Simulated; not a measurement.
ZrIr, first-principles data

ZrIr:
```yaml
crystal:
  lattice:
    - [3.26838, 0.00000, 0.00000]
    - [0.00000, 3.26838, 0.00000]
    - [0.00000, 0.00000, 3.26838]
  atoms:
    - { symbol: Zr, position: [0.50000, 0.50000, 0.50000] }
    - { symbol: Ir, position: [0.00000, 0.00000, 0.00000] }
```

Space group Pm-3m (No. 221), CsCl type; conventional cell a = b = c = 3.268 Å, α = β = γ = 90.00°.

Method: PBEsol in a plane-wave PAW code. The cell and atoms are relaxed at this level. Other levels are named where they apply.

Cell and energy:

- Volume per atom = 17.46 Å³
- Density = 13.48 g/cm³
- Formation energy from the elements (no fitted shifts) = -0.76 eV/atom

Electronic structure:

* **Electronic character**: metallic (no gap)
* **Density of states at the Fermi level**: 0.95 states/eV per atom (mean over ±0.08 eV)
* **Gap with spin–orbit coupling**: none (metallic)

Mechanics:

- Bulk modulus (Birch–Murnaghan fit): 208 GPa
- Pressure derivative B′: 4.3
- Elastic constants (relaxed ions, GPa): C11 = 187, C12 = 217, C44 = 61.2
- Mechanical stability: unstable (C has a negative eigenvalue)

Phonons:

- Highest zone-centre frequency: 155 cm⁻¹
- Zone-centre stability: no imaginary mode at Γ

Measured values beside these (the calculation is for a static lattice, so differences also hold thermal and zero-point effects unless the basis says static lattice):

| quantity | measured | PBEsol | basis and source |
|---|---|---|---|
| ΔH_f (eV/atom) | -0.89 | -0.76 | room temperature; 298 K; as given in Amanda Wang, Ryan Kingsbury, Matthew McDermott et al., Scientific Reports (2021), doi:10.1038/s41598-021-94550-5 |

The workflow started from an entry of the Crystallography Open Database (COD). Whether it is the stable phase at ambient conditions was not checked. The cell was relaxed with PBEsol under the symmetry of its start. No spin polarisation was allowed. As this level gives no gap, shear constants depend on the k-mesh and smearing (Fermi–Dirac, 0.1 eV here). As this level gives no gap, phonon frequencies hold no LO–TO term and depend on the k-mesh and smearing (Fermi–Dirac, 0.1 eV here). The references are the lowest solids computed at this level, not always the standard phases. Scalar-relativistic: spin–orbit coupling is off unless named, which matters more the heavier the elements.

Potentials: the later of the program's two PAW sets.
